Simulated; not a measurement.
In LDA (plane waves, PAW), SiNi₂ in the orthorhombic phase (Pnma; Si on 4c, Ni on 4c, Ni on 4c) relaxes to a = 4.878 Å, b = 3.661 Å, c = 6.938 Å. Against the elements it lies at -0.65 eV/atom, with no fitted shifts.

Electronic character: metallic (no gap).

An equation-of-state fit gives a bulk modulus of 230 GPa. The highest mode at Γ lies at 12.21 THz.

Measured, for comparison: ΔH_f (eV/atom) -0.52 [room temperature; 298 K; as given in Amanda Wang, Ryan Kingsbury, Matthew McDermott et al., Scientific Reports (2021), doi:10.1038/s41598-021-94550-5] against -0.65. The calculation is for a static lattice.

The LDA relaxation kept the symmetry of its start; of distortions, only those at the zone centre were tested. No spin polarisation was allowed. As this level gives no gap, phonon frequencies hold no LO–TO term and depend on the k-mesh and smearing (Fermi–Dirac, 0.1 eV here). The references are the lowest solids computed at this level, not always the standard phases.

Potentials: the later of the program's two PAW sets.
